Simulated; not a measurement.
# CdSe, first-principles data

CdSe:
```yaml
crystal:
  lattice:
    - [0.00000, 3.04090, 3.04090]
    - [3.04090, 0.00000, 3.04090]
    - [3.04090, 3.04090, 0.00000]
  atoms:
    - { symbol: Se, position: [0.75000, 0.75000, 0.75000] }
    - { symbol: Cd, position: [0.00000, 0.00000, 0.00000] }
```

Space group F-43m (No. 216), zinc blende; conventional cell a = b = c = 6.0818 Å, α = β = γ = 90.00°.

Method: PBEsol (plane waves, PAW). Structure relaxed to zero pressure with the same functional. Other levels are named where they apply.

**Cell and energy**

```json
{
  "volume_per_atom": "28.12 Å³",
  "density": "5.65 g/cm³",
  "Formation energy from the elements (no fitted shifts)": "-0.57 eV/atom"
}
```

**Electronic structure**

```json
{
 "band_gap": "0.48 eV (direct)",
 "valence_band_maximum": "at Γ",
 "conduction_band_minimum": "at Γ",
 "electron_effective_mass": "0.048 mₑ (isotropic)",
 "Electron effective mass with spin–orbit coupling": "0.043 mₑ (isotropic)",
 "Hole effective mass, band 1 of 3 at the edge": "0.66 along [100], 3.0 along [110], 1.4 along [111] (mₑ)",
 "Hole effective mass, band 2 of 3 at the edge": "0.66 along [100], 0.66 along [110], 1.4 along [111] (mₑ)",
 "Hole effective mass, band 3 of 3 at the edge": "0.050 along [100], 0.047 along [110], 0.046 along [111] (mₑ)",
 "HSE06 gap on the PBEsol cell": "1.55 eV",
 "Gap with spin–orbit coupling": "0.36 eV"
}
```

**Mechanics**

```json
{
  "Bulk modulus (Birch–Murnaghan fit)": "52.1 GPa",
  "Pressure derivative B′": "4.7",
  "Elastic constants (relaxed ions, GPa)": "C11 = 63.8, C12 = 46.2, C44 = 22.5",
  "mechanical_stability": "stable (all eigenvalues of C positive)",
  "hill_bulk_and_shear_moduli": "52.1 and 15.5 GPa",
  "Young's modulus": "42.2 GPa",
  "Poisson's ratio": "0.36",
  "debye_temperature_from_the_elastic_constants": "182 K",
  "Piezoelectric stress constants (proper, relaxed ions, C/m²)": "e14 = e25 = e36 = -0.13"
}
```

**Dielectric response**

```json
{
  "Electronic dielectric constant ε∞ (DFPT)": "8.25",
  "Born charges (a third of the trace)": "Se -2.24, Cd +2.24 e"
}
```

Measured values beside these (the calculation is for a static lattice, so differences also hold thermal and zero-point effects unless the basis says static lattice):

| quantity | measured | PBEsol | basis and source |
|---|---|---|---|
| gap (eV) | 1.77 | 0.48 (0.36 with spin–orbit coupling); HSE06 1.55 | 0 K or low temperature; as given in arXiv:1206.3780 |
| a (Å) | 6.077 | 6.082 | room temperature; as given in arXiv:1206.3780 |

The cell was relaxed with PBEsol under the symmetry of its start. Signs of piezoelectric constants follow the polarity of the cell as given. The references are the lowest solids computed at this level, not always the standard phases. Scalar-relativistic: spin–orbit coupling is off unless named, which matters more the heavier the elements.

Potentials: the later of the program's two PAW sets.
